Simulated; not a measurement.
C: computed property card

C:
Space group P6₃/mmc (No. 194); a = 2.453 Å, b = 2.453 Å, c = 6.769 Å, α = 90.00°, β = 90.00°, γ = 120.00°

| atom | site | symmetry | x | y | z |
|---|---|---|---|---|---|
| C | 2b | -6m2 | 0.0000 | 0.0000 | 0.2500 |
| C | 2c | -6m2 | 0.3333 | 0.6667 | 0.2500 |

Space group P6_3/mmc (No. 194), graphite; conventional cell a = 2.4531 Å, b = 2.4531 Å, c = 6.7693 Å, α = 90.00°, β = 90.00°, γ = 120.00°.

Method: r²SCAN+D4 in a plane-wave PAW code. Structure relaxed to zero pressure with the same functional. Other levels are named where they apply.

### Cell and energy

| Item | Value |
|---|---|
| Volume per atom | 8.82 Å³ |
| Density | 2.26 g/cm³ |

### Electronic structure

| Property | Value |
|---|---|
| Electronic character | no gap, with almost no states at the Fermi level (zero-gap or semimetallic) |
| Density of states at the Fermi level | 0.00 states/eV per atom (mean over ±0.08 eV) |

Measured values beside these (the calculation is for a static lattice, so differences also hold thermal and zero-point effects unless the basis says static lattice):

| quantity | measured | r²SCAN+D4 | basis and source |
|---|---|---|---|
| c (Å) | 6.670 | 6.769 | 0 K or low temperature; as given in Kristian Berland, Øyvind Borck, Per Hyldgaard, Computer Physics Communications (2010), arXiv:1007.3305 |

The cell was relaxed with r²SCAN+D4 under the symmetry of its start.

Potentials: the later of the program's two PAW sets.
